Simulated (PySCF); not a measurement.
# wB97M-V/def2-TZVPPD run of NH3 (ammonia)

What is the energy change on altering one bond length of NH3 (ammonia) at wB97M-V/def2-TZVPPD? 

The results are computed with PySCF 2.14.0.

3 further runs of the same task are left out: 3 set aside as unsound or not needed.

**The experiment to reproduce.**

NIST CCCBDB quotes, for the gas: dipole moment 1.47 D.

The results are compared with them further down.

## (1) The molecule

NH3: 4 atoms, total charge 0, spin state singlet. As SMILES, `N`. The shape is that of a PBE0-D4/def2-TZVP optimisation.

Bond lengths: N1–H2 1.013 Å, N1–H3 1.013 Å, N1–H4 1.013 Å. Angles: H2–N1–H3 107.1°, H2–N1–H4 107.1°, H3–N1–H4 107.1°.

## (2) The energy at wB97M-V/def2-TZVPPD

run.py

```python
# N
from pyscf import gto, dft

mol = gto.M(
    atom=[
    ('N', (-0.069910, 0.249470, 0.110930)),
    ('H', (0.490470, -0.301820, 0.749180)),
    ('H', (-0.887480, -0.301940, -0.118910)),
    ('H', (0.466920, 0.354280, -0.741200)),
],
    basis='def2-tzvppd',
    max_memory=1860,
    charge=0,
    verbose=3,
)

calc0 = dft.RKS(mol, xc='wb97m-v')
calc0.grids.level = 5
calc0.nlcgrids.level = 1
calc0.conv_tol = 1e-10
calc0.kernel()
if not calc0.converged:
    calc0 = calc0.newton().run(calc0.mo_coeff, calc0.mo_occ)

e_final = calc0.e_tot
print('Final energy', e_final)
```

The run is started by

```bash
OMP_NUM_THREADS=1 python run.py
```

What it wrote:

```text
converged SCF energy = -56.5530763118361
Final energy -56.553076311836065
```

Run time: 18 s. Hardware: 1 thread of Arm Neoverse V2, shared host; peak memory 0.48 GiB.

## (3) The distorted shape at the same level

calc.py

```python
from pyscf import gto, dft

mol = gto.M(
    atom='''
N   -0.338349   0.197060   0.537033
H    0.222031  -0.354230   1.175283
H   -1.155919  -0.354350   0.307193
H    0.466920   0.354280  -0.741200
''',
    basis='def2-tzvppd',
    charge=0,
    max_memory=1860,
    verbose=4,
)

mf = dft.RKS(mol)
mf.xc = 'wb97m-v'
mf.nlcgrids.level = 1
mf.conv_tol = 1e-10
mf.grids.level = 5
mf.kernel()
if not mf.converged:
    mf = mf.newton().run(mf.mo_coeff, mf.mo_occ)

etot = mf.e_tot
print('E = %.10f Eh' % etot)
```

The run is started by

```bash
OMP_NUM_THREADS=1 python calc.py
```

What it wrote:

```text
PySCF version 2.14.0

[INPUT] num. atoms = 4
[INPUT] num. electrons = 10
[INPUT] charge = 0
[INPUT] spin (= nelec alpha-beta = 2S) = 0
[INPUT] symmetry False subgroup None
[INPUT] Mole.unit = angstrom
[INPUT] Symbol           X                Y                Z      unit          X                Y                Z       unit  Magmom
[INPUT]  1 N     -0.338349000000   0.197060000000   0.537033000000 AA   -0.639386944520   0.372389430107   1.014845289854 Bohr   0.0
[INPUT]  2 H      0.222031000000  -0.354230000000   1.175283000000 AA    0.419577781163  -0.669397685105   2.220962988857 Bohr   0.0
[INPUT]  3 H     -1.155919000000  -0.354350000000   0.307193000000 AA   -2.184370332181  -0.669624452240   0.580510637384 Bohr   0.0
[INPUT]  4 H      0.466920000000   0.354280000000  -0.741200000000 AA    0.882350922082   0.669492171411  -1.400665003528 Bohr   0.0

[... 70 lines left out ...]
converged SCF energy = -56.4670118906551
E = -56.4670118907 Eh
```

Wall time 20 s (1 thread of Arm Neoverse V2, shared host); peak memory 0.48 GiB.

## (4) Summary of results

At wB97M-V/def2-TZVPPD:

| quantity | value |
| --- | --- |
| first shape: total energy | -56.55308 Eh |
| first shape: dipole moment | 1.52 D |
| first shape: HOMO energy | -10.18 eV |
| first shape: LUMO energy | 1.31 eV |
| first shape: HOMO–LUMO gap | 11.48 eV |
| distorted shape: total energy | -56.46701 Eh |
| distorted shape: dipole moment | 1.42 D |
| distorted shape: HOMO energy | -10.12 eV |
| distorted shape: LUMO energy | 0.54 eV |
| distorted shape: HOMO–LUMO gap | 10.66 eV |
| energy change with the N1–H4 bond stretched from 1.013 to 1.519 Å | 2.342 eV |

**Reading.** With the N1–H4 bond stretched from 1.013 to 1.519 Å the energy rises by 2.34 eV (54 kcal/mol). The first shape isn't relaxed at this level, so the change isn't measured from a minimum. Mulliken charges (first shape) run from -0.29 on N1 to +0.10 on H2; in a basis this large or diffuse they mean little. Experiment gives 1.47 D for the dipole moment (NIST CCCBDB), so the computed value is 0.05 D (4 %) too high. Mulliken charges (distorted shape) run from -0.38 on N1 to +0.17 on H4; in a basis this large or diffuse they mean little.
